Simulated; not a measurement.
# CeO2, first-principles data

CeO₂ (fluorite, space group No. 225), a = b = c = 5.3589 Å, α = β = γ = 90.00°; the cell used has 3 atoms.

Space group Fm-3m (No. 225), fluorite; conventional cell a = b = c = 5.359 Å, α = β = γ = 90.00°.

Method: the unnamed program at the LDA level (PAW). Geometry: relaxed at this level of theory. Other levels are named where they apply.

Cell and energy:

```yaml
volume_per_atom: 12.82 Å³
density: 7.43 g/cm³
Formation energy from the elements (no fitted shifts): -3.57 eV/atom
```

Electronic structure:

```yaml
band_gap: 1.98 eV (indirect)
valence_band_maximum: on the K–Γ line, 28 % of the way from K
conduction_band_minimum: at L (4 equivalent valleys)
smallest_direct_gap_on_the_standard_path: 2.08 eV
electron_effective_mass: 1.2, 10, 10 mₑ (principal values)
hole_effective_mass: 1.1, 1.2, 1.9 mₑ (principal values)
```

Mechanics:

```yaml
Bulk modulus (Birch–Murnaghan fit): 205 GPa
Pressure derivative B′: 4.4
Elastic constants (relaxed ions, GPa): C11 = 375, C12 = 120, C44 = 67.2
mechanical_stability: stable (all eigenvalues of C positive)
hill_bulk_and_shear_moduli: 205 and 87.1 GPa
Young's modulus: 229 GPa
Poisson's ratio: 0.31
debye_temperature_from_the_elastic_constants: 487 K
```

Dielectric response:

```yaml
Electronic dielectric constant ε∞ (DFPT): 7.81
Static dielectric constant ε0 (ions relaxed, cell fixed): 26.9
Born charges (a third of the trace): Ce +5.77, O -2.89 e
```

Phonons:

```yaml
Highest zone-centre frequency (without LO–TO term): 445 cm^-1
zone_centre_stability: no imaginary mode at Γ
dynamical_stability_on_the_path: stable (no imaginary branch)
zero_point_energy: 57.5 meV/atom
Vibrational entropy at 300 K: 20.7 J/(K·mol of atoms)
```

Measured values beside these (the calculation is for a static lattice, so differences also hold thermal and zero-point effects unless the basis says static lattice):

```tsv
quantity	measured	LDA	basis and source
a (Å)	5.391	5.359	0 K or low temperature; 0 K; extrapolated to 0 K; as given in arXiv:2411.06536
B₀ (GPa)	220	205	room temperature; as given in High Pressure Brillouin Spectroscopy and X-ray Diffraction of Cerium Dioxide, PMC8269805
ε∞	5.31	7.81	temperature not stated; as given in Toward a consistent prediction of defect chemistry in CeO2 (PMC9835833)
C11 (GPa)	403	375	temperature not stated; as given in Atomistic and experimental study on thermal conductivity of bulk and porous cerium dioxide (PMC6474893)
C12 (GPa)	105	120	temperature not stated; as given in Atomistic and experimental study on thermal conductivity of bulk and porous cerium dioxide (PMC6474893)
C44 (GPa)	60.0	67.2	temperature not stated; as given in Atomistic and experimental study on thermal conductivity of bulk and porous cerium dioxide (PMC6474893)
ΔH_f (eV/atom)	-3.76	-3.57	room temperature; 298 K; as given in CRC Handbook of Chemistry and Physics, Standard Thermodynamic Properties of Chemical Substances
```

The cell was relaxed with LDA under the symmetry of its start. The run is not spin-polarised. The 4f shell is in the valence. No Hubbard U is applied. The references are the lowest solids computed at this level, not always the standard phases (solids in place of the gases). Spin–orbit coupling is left out wherever it is not named.

Potentials: the earlier of the program's two PAW sets. The files were generated under PBE; for other functionals the program regenerates the frozen cores, and for LDA and PBEsol the local potential too.
